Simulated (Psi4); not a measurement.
**SF2 (sulfur difluoride): SVWN5/def2-TZVP**

What is the vertical ionisation energy of SF2 (sulfur difluoride) at SVWN5/def2-TZVP? 

The results are computed with Psi4 1.11.

1 further run of the same task is left out (set aside as unsound or not needed).

**The experiment to reproduce.**

NIST CCCBDB quotes, for the gas: dipole moment 1.05 D.

How close the calculation comes is told below.

## Step 1: Starting point

The species is SF2 (3 atoms), meant as a singlet with charge 0. As SMILES, `FSF`. The shape is that of a PBE0-D4/def2-TZVP optimisation.

Bond lengths: F1–S2 1.590 Å, S2–F3 1.590 Å. Angles: F1–S2–F3 98.6°.

## Step 2: A single-point energy at SVWN5/def2-TZVP

calc.dat

```
memory 2.2 GB

molecule {
  0 1
  F      0.440140     1.116450     0.365400
  S     -0.601990     0.126530    -0.315250
  F      0.161840    -1.242970    -0.050150
  symmetry c1
  no_reorient
  no_com
}

set basis def2-TZVP
set puream true
set e_convergence 1e-09
set d_convergence 1e-08
set scf_type pk
set dft_radial_points 99
set dft_spherical_points 590

e, wfn = energy("scf", dft_functional={"name": "SVWN5", "x_functionals": {"LDA_X": {}}, "c_functionals": {"LDA_C_VWN": {}}}, return_wfn=True)
oeprop(wfn, "QUADRUPOLE", "MULLIKEN_CHARGES", "LOWDIN_CHARGES")
```

The run is started by

```sh
$ psi4 -i calc.dat -o calc.out -n 1
```

calc.out:

```text
[...]
  Running in c1 symmetry.
[...]
  Nuclear repulsion =  113.601141047721853
[...]
  Multiplicity = 1
[...]
  Nalpha       = 17
  Nbeta        = 17
[...]
    Number of basis functions: 99
[...]
   @RKS iter   1:  -595.26984871061950   -6.30407e-02   4.68254e-03 ADIIS/DIIS
[...]
   @RKS iter  11:  -595.31902946249829    3.41061e-13   8.67403e-10 DIIS
[...]
    Orbital Energies [Eh]
    ---------------------
    Doubly Occupied:
       1A    -87.836101     2A    -24.147291     3A    -24.147286
       4A     -7.750880     5A     -5.812315     6A     -5.807402
       7A     -5.789603     8A     -1.169405     9A     -1.127054
      10A     -0.678195    11A     -0.528891    12A     -0.480812
      13A     -0.458272    14A     -0.410303    15A     -0.402926
      16A     -0.393495    17A     -0.213537
[...]
  @RKS Final Energy:  -595.31902946249829
   => Energetics <=
    Nuclear Repulsion Energy =            113.6011410477218533
    One-Electron Energy =               -1053.6919339125397528
    Two-Electron Energy =                 388.6777356216159660
    DFT Exchange-Correlation Energy =     -43.9059722192963449
    Empirical Dispersion Energy =           0.0000000000000000
    VV10 Nonlocal Energy =                  0.0000000000000000
    Total Energy =                       -595.3190294624982926
[...]
 Multipole Moments:
 ------------------------------------------------------------------------------------
     Multipole            Electronic (a.u.)      Nuclear  (a.u.)        Total (a.u.)
 ------------------------------------------------------------------------------------
 L = 1.  Multiply by 2.5417464519 to convert [e a0] to [Debye]
 Dipole X            :          7.6325316           -7.9633437           -0.3308121
 Dipole Y            :         -1.6043968            1.6739194            0.0695226
 Dipole Z            :          3.9969117           -4.1701531           -0.1732415
 Magnitude           :                                                    0.3798456
 L = 2.  Multiply by 1.3450342976 to convert [e a0^2] to [Debye ang]
 Quadrupole XX       :        -43.8021386           27.7739925          -16.0281461
 Quadrupole XY       :         -5.1954465            4.9758204           -0.2196261
[...]
  Mulliken Charges: (a.u.)
   Center  Symbol    Alpha    Beta     Spin     Total
       1     F     4.58200  4.58200  0.00000 -0.16400
       2     S     7.83600  7.83600  0.00000  0.32799
       3     F     4.58200  4.58200  0.00000 -0.16399
   Total alpha = 17.00000, Total beta = 17.00000, Total charge =  0.00000
  Lowdin Charges: (a.u.)
   Center  Symbol    Alpha    Beta     Spin     Total
       1     F     4.55779  4.55779  0.00000 -0.11558
       2     S     7.88442  7.88442  0.00000  0.23116
       3     F     4.55779  4.55779  0.00000 -0.11558
[...]
```

It took 11 s on 1 thread of Intel Xeon at 2.50GHz (Skylake/Cascade Lake), shared host; peak memory 0.5 GiB.

## Step 3: The doublet cation: energy and gradient at USVWN5/def2-TZVP

f2s.xyz

```xyz
3
F2S
F      0.440140     1.116450     0.365400
S     -0.601990     0.126530    -0.315250
F      0.161840    -1.242970    -0.050150
```

run.py

```python
import psi4

psi4.set_memory(2200000000)
psi4.set_num_threads(1)
psi4.set_output_file('run.log', False)

with open('f2s.xyz') as f:
    atoms = ''.join(f.readlines()[2:])
mol = psi4.geometry('1 2\n' + atoms + 'symmetry c1')

psi4.set_options({
    'basis': 'def2-TZVP',
    'reference': 'uks',
    'puream': True,
    'e_convergence': 1e-09,
    'd_convergence': 1e-08,
    'scf_type': 'pk',
    'dft_radial_points': 99,
    'dft_spherical_points': 590,
    'maxiter': 100,
})

E, wfn = psi4.gradient('scf', dft_functional={"name": "SVWN5", "x_functionals": {"LDA_X": {}}, "c_functionals": {"LDA_C_VWN": {}}}, return_wfn=True)
psi4.oeprop(wfn, 'DIPOLE', 'MULLIKEN_CHARGES', 'QUADRUPOLE', title='SCF')
print('gradient / Eh bohr^-1')
print(E.np.round(6))
print(f'energy = {wfn.energy():.10f} Eh')
for k, v in sorted(psi4.core.scalar_variables().items()):
    print(f'{k:45s} {v:18.10f}')
```

The run is started by

```sh
$ python run.py
```

run.log:

```text
[...]
  Running in c1 symmetry.
[...]
  Nuclear repulsion =  113.601141047721853
[...]
  Multiplicity = 2
[...]
  Nalpha       = 17
  Nbeta        = 16
[...]
    Number of basis functions: 99
[...]
   @UKS iter   1:  -594.89929524536899    3.07513e-01   4.07955e-03 DIIS/ADIIS
[...]
   @UKS iter  12:  -594.94842588593951   -6.82121e-13   8.22223e-10 DIIS
[...]
   @S^2 Observed:                7.513893448E-01
[...]
    Orbital Energies [Eh]
    ---------------------
    Alpha Occupied:
       1A    -88.238535     2A    -24.478525     3A    -24.478519
       4A     -8.143302     5A     -6.201156     6A     -6.196227
       7A     -6.194806     8A     -1.489981     9A     -1.443385
      10A     -1.017047    11A     -0.842085    12A     -0.797844
      13A     -0.785159    14A     -0.726207    15A     -0.712762
      16A     -0.706002    17A     -0.571681
    Alpha Virtual:
      18A     -0.434588    19A     -0.400167    20A     -0.071203
      21A     -0.055991    22A     -0.049435    23A     -0.027103
      24A     -0.023082    25A     -0.008594    26A      0.015106
[...]
  @UKS Final Energy:  -594.94842588593951
   => Energetics <=
    Nuclear Repulsion Energy =            113.6011410477218533
    One-Electron Energy =               -1042.2115319890651790
    Two-Electron Energy =                 377.1632377969576169
    DFT Exchange-Correlation Energy =     -43.5012727415537483
    Empirical Dispersion Energy =           0.0000000000000000
    VV10 Nonlocal Energy =                  0.0000000000000000
    Total Energy =                       -594.9484258859395140
[...]
  -Total Gradient:
     Atom            X                  Y                   Z
    ------   -----------------  -----------------  -----------------
       1        0.042979629390     0.028711856161    -0.000000000000
       2       -0.072593028970     0.013581597257    -0.000000000000
       3        0.029688958336    -0.042307584923     0.000000000000
[...]
 Multipole Moments:
 ------------------------------------------------------------------------------------
     Multipole            Electronic (a.u.)      Nuclear  (a.u.)        Total (a.u.)
 ------------------------------------------------------------------------------------
 L = 1.  Multiply by 2.5417464519 to convert [e a0] to [Debye]
 Dipole X            :         -0.0223680           -0.8932284           -0.9155964
 Dipole Y            :          0.0041792            0.1671378            0.1713170
 Dipole Z            :          0.0000000            0.0000000            0.0000000
 Magnitude           :                                                    0.9314861
 L = 2.  Multiply by 1.3450342976 to convert [e a0^2] to [Debye ang]
 Quadrupole XX       :        -46.9618491           34.6035604          -12.3582887
 Quadrupole XY       :        -11.1158479           11.0166701           -0.0991779
[...]
  Mulliken Charges: (a.u.)
   Center  Symbol    Alpha    Beta     Spin     Total
       1     F     4.54096  4.43105  0.10991  0.02798
       2     S     7.91807  7.13789  0.78018  0.94403
       3     F     4.54096  4.43105  0.10991  0.02798
   Total alpha = 17.00000, Total beta = 16.00000, Total charge =  1.00000
```

The script printed:

```text
gradient / Eh bohr^-1
[[ 0.04298   0.028712 -0.      ]
 [-0.072593  0.013582 -0.      ]
 [ 0.029689 -0.042308  0.      ]]
energy = -594.9484258859 Eh
CURRENT ENERGY                                   -594.9484258859
CURRENT REFERENCE ENERGY                         -594.9484258859
DD SOLVATION ENERGY                                 0.0000000000
DFT FUNCTIONAL TOTAL ENERGY                      -594.9484258859
DFT TOTAL ENERGY                                 -594.9484258859
DFT VV10 ENERGY                                     0.0000000000
DFT XC ENERGY                                     -43.5012727416
GRID ELECTRONS ALPHA                               16.9999998188
GRID ELECTRONS BETA                                15.9999998784
GRID ELECTRONS TOTAL                               32.9999996972
NUCLEAR REPULSION ENERGY                          113.6011410477
ONE-ELECTRON ENERGY                             -1042.2115319891
PCM POLARIZATION ENERGY                             0.0000000000
PE ENERGY                                           0.0000000000
SCF ITERATION ENERGY                             -594.9484258859
SCF ITERATIONS                                     12.0000000000
SCF TOTAL ENERGY                                 -594.9484258859
TWO-ELECTRON ENERGY                               377.1632377970
XC GRID RADIAL POINTS                              99.0000000000
XC GRID SPHERICAL POINTS                          590.0000000000
XC GRID TOTAL POINTS                           167711.0000000000
```

Wall time 30 s (1 thread of Intel Xeon at 2.50GHz (Skylake/Cascade Lake), shared host); peak memory 0.5 GiB.

## Step 4: Summary of results

Level: SVWN5/def2-TZVP.

```
                                          quantity          value
                         singlet SF2: total energy  -595.31903 Eh
                        singlet SF2: dipole moment         0.97 D
                          singlet SF2: HOMO energy       -5.81 eV
                          singlet SF2: LUMO energy       -3.03 eV
                        singlet SF2: HOMO–LUMO gap        2.78 eV
                      doublet cation: total energy  -594.94843 Eh
doublet cation: HOMO energy (highest over α and β)      -15.56 eV
 doublet cation: LUMO energy (lowest over α and β)      -14.40 eV
                              doublet cation: ⟨S²⟩          0.751
          doublet cation: largest force on an atom     3.798 eV/Å
vertical ionisation energy (to the doublet cation)      10.085 eV
```

Removing an electron at fixed nuclei costs 10.08 eV (233 kcal/mol). The negative HOMO energy of the first species, 5.81 eV, lies 4.27 eV below that difference. Mulliken charges (singlet SF2) run from -0.16 on F1 to +0.33 on S2. At SVWN5/def2-TZVP: The measured dipole moment is 1.05 D (NIST CCCBDB); the computed value is 0.08 D (8 %) too low. Mulliken charges (doublet cation) run from +0.03 on F1 to +0.94 on S2; they depend strongly on the basis.
